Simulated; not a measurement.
Property card for Cr

Cr:
```
CELL_PARAMETERS angstrom
      2.96166     0.00000     0.00000
      0.00000     2.96166     0.00000
      0.00000     0.00000     2.96166
ATOMIC_POSITIONS crystal
  Cr 0.00000 0.00000 0.00000
  Cr 0.50000 0.50000 0.50000
```
The run is spin-polarised; directions of the spins, atom by atom: ↑ ↓.

Space group Im-3m (No. 229), bcc (W type); conventional cell a = 2.9617 Å, b = 2.9617 Å, c = 2.9617 Å, α = 90.00°, β = 90.00°, γ = 90.00°.

Method: DFT-r²SCAN with PAW potentials. Geometry: relaxed at this level of theory. Other levels are named where they apply.

### Cell and energy

```
Item                 Result
---------------  ----------
Volume per atom    12.99 Å³
Density          6.65 g/cm³
```

### Electronic structure

```
Item                                                                        Result
------------------------------------  --------------------------------------------
Electronic character                                             metallic (no gap)
Density of states at the Fermi level  0.10 states/eV per atom (mean over ±0.08 eV)
```

### Magnetism

```
Property                   Result
--------------  -----------------
Magnetic order  antiferromagnetic
Net moment       0.00 μB per atom
```

### Mechanics

```
Property                                                                       Value
--------------------------------------------  --------------------------------------
Bulk modulus (Birch–Murnaghan fit)                                           108 GPa
Pressure derivative B′                                                           4.9
Mechanical stability                          stable (all eigenvalues of C positive)
Hill bulk and shear moduli                                           104 and 120 GPa
Young's modulus                                                              260 GPa
Poisson's ratio                                                                 0.08
Debye temperature from the elastic constants                                   588 K
```

Measured values beside these (the calculation is for a static lattice, so differences also hold thermal and zero-point effects unless the basis says static lattice):

| quantity | measured | r²SCAN | basis and source |
|---|---|---|---|
| a (Å) | 2.877 | 2.962 | static lattice; 0 K; corrected for temperature and zero-point phonon effects; as given in H. Levämäki, M. P. J. Punkkinen, K. Kokko et al., Physical Review B (2014), arXiv:1402.3671 |
| B₀ (GPa) | 194 | 108 | static lattice; 0 K; corrected for temperature and zero-point phonon effects; sources disagree; as given in H. Levämäki, M. P. J. Punkkinen, K. Kokko et al., Physical Review B (2014), arXiv:1402.3671 |

The r²SCAN relaxation kept the symmetry of its start, as lowered by the spin order. The final state is antiferromagnetic, chosen from 3 collinear starts compared on coarse meshes (ties went to the first, and starts can fall back to one state), not a proven ground state. Textbook magnetic order: a spin-density-wave antiferromagnet. Other orbital occupations within this spin state were not tried. For itinerant 3d metals, meta-GGAs of the SCAN family and hybrids are commonly reported to give too large moments. As this level gives no gap, shear constants depend on the k-mesh and smearing (Fermi–Dirac, 0.1 eV here). Point labels and valley counts follow the cell and symmetry of the run, lower than the named group.

Potentials: the earlier of the program's two PAW sets. The files were generated under PBE; for other functionals the program regenerates the frozen cores, and for LDA and PBEsol the local potential too.
